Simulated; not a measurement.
### Question
HfS$_{2}$ (CdI2 type, P-3m1) is relaxed with the unnamed program at the PBE level (PAW). What lattice parameters of the conventional cell result?

### Answer
a = 3.652 Å, c = 6.857 Å.

### Question
Give the free coordinates with the occupied sites.

### Answer
In one choice of origin and axes:

```csv
atom,site,symmetry,x,y,z
Hf,1a,-3m.,0.0000,0.0000,0.0000
S,2d,3m.,0.3333,0.6667,0.2110
```

### Question
Is it a metal or does it have a gap at this level?

### Answer
A gap of 1.25 eV, indirect.

Measured, for comparison: gap (eV) 1.80 [fundamental, indirect; temperature not stated; as given in Miłosz Rybak, Tomasz Woźniak, Magdalena Birowska et al., Nanomaterials (2022), arXiv:2210.12074] against 1.25 (no spin–orbit coupling); a (Å) 3.635 [temperature not stated; as given in Torbjörn Björkman, The Journal of Chemical Physics (2014), arXiv:1406.2436] against 3.652; c (Å) 5.830 [temperature not stated; as given in Torbjörn Björkman, The Journal of Chemical Physics (2014), arXiv:1406.2436] against 6.857 (so far off that another phase or state, or a fault of the measured value, is possible). The calculation is for a static lattice.

Symmetry was held in the PBE relaxation. The run is not spin-polarised. The volume lies over 15 % above that of the usual cell of this phase: another minimum, or an error of the functional. A crystal of weakly bound layers computed without a dispersion correction: the cell and the soft elastic constants depend strongly on that. Scalar-relativistic: spin–orbit coupling is off unless named, which matters more the heavier the elements.

Potentials: the later of the program's two PAW sets.
